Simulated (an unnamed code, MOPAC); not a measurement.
**Band gap of rock-salt SrO: levels of theory against measurement**

Reference value: 5.63 eV (measured, zero-point renormalisation of 326 meV (computed, non-adiabatic AHC, without the lattice-expansion part) added back here to the 80 K gap 5.3 eV; inputs from Miglio et al. (2020), arXiv:2011.12765).

| level (code) | value (eV) | cell (Å³/atom) | error (eV) |
|---|---|---|---|
| PM6 semi-empirical Hartree-Fock (MOPAC) | 2.86 | 22.30 | -2.77 |
| LDA+SOC (unnamed code) | 3.14 | 17.17 | -2.49 |
| RPBE (unnamed code) | 3.44 | 17.17 | -2.19 |
| PBE-D3(BJ) (unnamed code) | 3.32 | 17.07 | -2.31 |
| r²SCAN+rVV10 (unnamed code) | 3.75 | 16.98 | -1.88 |
| PBE0-D3(BJ) (unnamed code) | 5.52 | 16.61 | -0.11 |
| r²SCANh (unnamed code) | 4.61 | 17.08 | -1.02 |
| Hartree–Fock (unnamed code) | 12.86 | 17.17 | +7.23 |
| G0W0@HSE06 (unnamed code) | 6.05 | 17.17 | +0.42 |

Leaving aside PM6 semi-empirical Hartree-Fock (MOPAC) (doubt noted below): Closest of the ranked levels: PBE0-D3(BJ) (-0.11 eV). Among them Hartree–Fock (+7.23 eV) misses by most. Of the ranked levels only PBE0-D3(BJ) lands within 0.3 eV.

Density-functional gaps are differences of (generalised) Kohn–Sham levels of a static lattice; semilocal ones lie below quasiparticle gaps as a rule. Measured gaps hold zero-point and thermal shifts unless a correction is named. Levels without +SOC have no spin–orbit coupling; where heavier elements are present it shifts gaps, mostly down, and can invert bands.  PM6 semi-empirical Hartree-Fock (MOPAC): the gap is read on the k mesh or supercell of the run alone and can be too large. PM6 semi-empirical Hartree-Fock (MOPAC): the cell moved over 20 % in volume from its start. PM6 semi-empirical Hartree-Fock (MOPAC): the method was fitted mainly to molecules. PM6 semi-empirical Hartree-Fock (MOPAC): gaps of these semi-empirical methods are Hartree–Fock-like level differences, and their formation enthalpies are fitted 298 K values. G0W0@HSE06: GW on a hybrid start was not checked against another program. Values are at the level's own relaxed cell; LDA+SOC at the measured cell; RPBE at the measured cell; Hartree–Fock at the measured cell; G0W0@HSE06 at the measured cell. Cutoffs and k meshes differ between the levels. The unnamed code's density-functional and Hartree–Fock values are scalar-relativistic unless marked +SOC, with PAW data made under PBE.

Differences are worked out from the printed values.

The unnamed code is a first-principles code.
